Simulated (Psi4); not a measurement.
# OMP2/def2-TZVPP (density fitting for correlation) run of SO2 (sulfur dioxide)

What is the vertical ionisation energy of SO2 (sulfur dioxide) at OMP2/def2-TZVPP (density fitting for correlation)? 

The results are computed with Psi4 1.11.

1 further run of the same task is left out (it didn't finish).

**Measured values to compare with.**

NIST CCCBDB quotes, for the gas: vertical ionisation energy 12.5 eV.

The runs below are set against these values where they give the same quantity.

### Step 1. The system as given

SO2: 3 atoms, total charge 0, spin state singlet. SMILES: `O=S=O`. The shape is that of a PBE0-D4/def2-TZVP optimisation.

Bond lengths: O1–S2 1.431 Å, S2–O3 1.431 Å. Angles: O1–S2–O3 118.9°.

### Step 2. A single-point energy at OMP2/def2-TZVPP (density fitting for correlation)

File job.json:

```json
{
 "schema_name": "qcschema_input",
 "schema_version": 1,
 "molecule": {
  "schema_name": "qcschema_molecule",
  "schema_version": 2,
  "symbols": ["O", "S", "O"],
  "geometry": [-1.84138693, 1.2205741, -0.86834805, 0.50931899, 0.67535032, 0.35298194, 1.33206795, -1.89592443, 0.51536611],
  "molecular_charge": 0,
  "molecular_multiplicity": 1,
  "fix_symmetry": "c1"
 },
 "driver": "energy",
 "model": {
  "method": "omp2",
  "basis": "def2-TZVPP"
 },
 "keywords": {
  "puream": true,
  "e_convergence": 1e-09,
  "d_convergence": 1e-08,
  "scf_type": "pk",
  "num_frozen_docc": 7
 }
}
```

Launch:

```
$ psi4 --qcschema job.json -n 1 --memory 2200MB
```

stdout:

```text
[...]
  Running in c1 symmetry.
[...]
  Nuclear repulsion =  108.393821819493866
[...]
  Multiplicity = 1
[...]
  Nalpha       = 16
  Nbeta        = 16
[...]
    Number of basis functions: 104
[...]
   @RHF iter   1:  -547.17225757398387   -1.81553e-01   5.56502e-03 DIIS/ADIIS
[...]
   @RHF iter  12:  -547.30310712991832   -1.93268e-12   3.40752e-09 DIIS
[...]
    Orbital Energies [Eh]
    ---------------------
    Doubly Occupied:
       1A    -92.167600     2A    -20.621986     3A    -20.621954
       4A     -9.149501     5A     -6.831249     6A     -6.830949
       7A     -6.829161     8A     -1.502209     9A     -1.399002
      10A     -0.866036    11A     -0.698228    12A     -0.692349
      13A     -0.662962    14A     -0.542530    15A     -0.521943
      16A     -0.495597
[...]
  @RHF Final Energy:  -547.30310712991832
   => Energetics <=
    Nuclear Repulsion Energy =            108.3938218194938656
    One-Electron Energy =                -970.5273477875009576
    Two-Electron Energy =                 314.8304188380888604
    Total Energy =                       -547.3031071299183168
[...]
 Multipole Moments:
 ------------------------------------------------------------------------------------
     Multipole            Electronic (a.u.)      Nuclear  (a.u.)        Total (a.u.)
 ------------------------------------------------------------------------------------
 L = 1.  Multiply by 2.5417464519 to convert [e a0] to [Debye]
 Dipole X            :          0.5532903            0.0041056            0.5573959
 Dipole Y            :          0.6093418            0.0045215            0.6138632
 Dipole Z            :         -0.0000000           -0.0000000           -0.0000000
 Magnitude           :                                                    0.8291672
[...]
	Warning: cc_lambda option is changed to TRUE
	For this residual convergence, default PCG convergence is:     1.00e-07
[...]
	DF-MP2 Total Energy (a.u.)         :  -547.95687391338811
[...]
	DF-MP2 Total Energy (a.u.)         :  -547.97695984354027
[...]
	DF-OMP2 Total Energy (a.u.)        :  -547.97695984357870
[...]
```

The result, in JSON:

```text
{
 "driver": "energy",
 "model": {
  "method": "omp2",
  "basis": "def2-TZVPP"
 },
 "success": true,
 "return_result": -547.9769598435787,
 "properties": {
  "calcinfo_nbasis": 104,
  "calcinfo_nmo": 104,
  "calcinfo_nalpha": 16,
  "calcinfo_nbeta": 16,
  "calcinfo_natom": 3,
  "nuclear_repulsion_energy": 108.39382181949387,
  "return_energy": -547.9769598435787,
  "scf_one_electron_energy": -970.527347787501,
  "scf_two_electron_energy": 314.83041883808886,
  "scf_dipole_moment": [0.5573958775450925, 0.6138632262859169, -9.206686736634122e-09],
  "scf_total_energy": -547.3031071299183,
  "scf_iterations": 12,
  "mp2_singles_energy": 0.0,
  "mp2_doubles_energy": -0.6537667834697806,
  "mp2_correlation_energy": -0.6537667834697913,
  "mp2_total_energy": -547.9568739133881
 }
}
```

Wall time 62 s (1 thread of Intel Xeon at 2.50GHz (Skylake/Cascade Lake), shared host); peak memory 0.43 GiB.

### Step 3. The doublet cation at the same level

File job.py:

```python
import psi4

psi4.set_memory(2200000000)
psi4.set_num_threads(1)
psi4.core.set_output_file('o2s.out', False)

mol = psi4.geometry("""
1 2
O
S 1 1.4312
O 2 1.431201 1 118.89286
symmetry c1
""")

psi4.set_options({
    'basis': 'def2-TZVPP',
    'reference': 'uhf',
    'puream': True,
    'e_convergence': 1e-09,
    'd_convergence': 1e-08,
    'scf_type': 'pk',
    'num_frozen_docc': 7,
    'maxiter': 100,
})

result = psi4.energy('omp2')
print(f'total energy {result:.8f} hartree = {result * 27.211386:.5f} eV')
```

Launch:

```
$ python job.py
```

o2s.out:

```text
[...]
  Running in c1 symmetry.
[...]
  Nuclear repulsion =  108.393819598477336
[...]
  Multiplicity = 2
[...]
  Nalpha       = 16
  Nbeta        = 15
[...]
    Number of basis functions: 104
[...]
   @UHF iter   1:  -546.66254879589894    3.28169e-01   5.91496e-03 ADIIS/DIIS
[...]
   @UHF iter  21:  -546.86149243953457    1.15961e-11   3.92690e-09 DIIS
[...]
   @S^2 Observed:                8.269912471E-01
[...]
    Orbital Energies [Eh]
    ---------------------
    Alpha Occupied:
       1A    -92.526721     2A    -21.001817     3A    -21.001784
       4A     -9.508277     5A     -7.193137     6A     -7.188019
       7A     -7.184862     8A     -1.865708     9A     -1.771287
      10A     -1.224048    11A     -1.066966    12A     -1.042169
      13A     -0.997594    14A     -0.904983    15A     -0.887741
      16A     -0.876414
    Alpha Virtual:
      17A     -0.306266    18A     -0.093939    19A     -0.083090
      20A      0.095658    21A      0.105011    22A      0.171841
      23A      0.205631    24A      0.208296    25A      0.242195
[...]
  @UHF Final Energy:  -546.86149243953457
   => Energetics <=
    Nuclear Repulsion Energy =            108.3938195984773358
    One-Electron Energy =                -959.4946556817258170
    Two-Electron Energy =                 304.2393436437139371
    Total Energy =                       -546.8614924395345724
  UHF NO Occupations:
  HONO-2 :   14  A 1.9943933
  HONO-1 :   15  A 1.9692521
[...]
 Multipole Moments:
 ------------------------------------------------------------------------------------
     Multipole            Electronic (a.u.)      Nuclear  (a.u.)        Total (a.u.)
 ------------------------------------------------------------------------------------
 L = 1.  Multiply by 2.5417464519 to convert [e a0] to [Debye]
 Dipole X            :         -0.6918040           -0.0052594           -0.6970633
 Dipole Y            :         -0.4083726           -0.0031046           -0.4114772
 Dipole Z            :          0.0000000            0.0000000            0.0000000
 Magnitude           :                                                    0.8094509
[...]
	Warning: cc_lambda option is changed to TRUE
	For this residual convergence, default PCG convergence is:     1.00e-07
[...]
	DF-SCS-MP2 Total Energy (a.u.)     :  -547.47429702344391
	DF-SOS-MP2 Total Energy (a.u.)     :  -547.46284057915000
[...]
	DF-SCS-OMP2 Total Energy (a.u.)    :  -547.50728813366072
	DF-SOS-OMP2 Total Energy (a.u.)    :  -547.43917608554841
	DF-SCS(N)-OMP2 Total Energy (a.u.) :  -547.16722104810890
[...]
	DF-OMP2 Total Energy (a.u.)        :  -547.53824778721469
[...]
```

On the terminal:

```text
total energy -547.53824779 hartree = -14899.27461 eV
```

Wall time 3.3 min (1 thread of Intel Xeon at 2.50GHz (Skylake/Cascade Lake), shared host); peak memory 0.42 GiB.

### Step 4. Outcome

At OMP2/def2-TZVPP (density fitting for correlation), 7 core orbitals frozen:

| quantity | value |
| --- | --- |
| singlet SO2: total energy | -547.97696 Eh |
| singlet SO2: HOMO energy (Hartree–Fock orbitals) | -13.49 eV |
| singlet SO2: LUMO energy (Hartree–Fock orbitals) | 0.42 eV |
| singlet SO2: HOMO–LUMO gap (Hartree–Fock orbitals) | 13.91 eV |
| singlet SO2: correlation energy (7 core orbitals frozen) | -673.9 mEh |
| doublet cation: total energy | -547.53825 Eh |
| doublet cation: HOMO energy (Hartree–Fock orbitals) (highest over α and β) | -21.53 eV |
| doublet cation: LUMO energy (Hartree–Fock orbitals) (lowest over α and β) | -10.55 eV |
| doublet cation: correlation energy (7 core orbitals frozen) | -676.8 mEh |
| doublet cation: ⟨S²⟩ of the reference determinant | 0.827 |
| vertical ionisation energy (to the doublet cation) | 11.938 eV |

What this shows: Removing an electron at fixed nuclei costs 11.94 eV (275 kcal/mol). The measured vertical value is 12.50 eV (NIST CCCBDB): this level is 0.56 eV (4 %) too low.
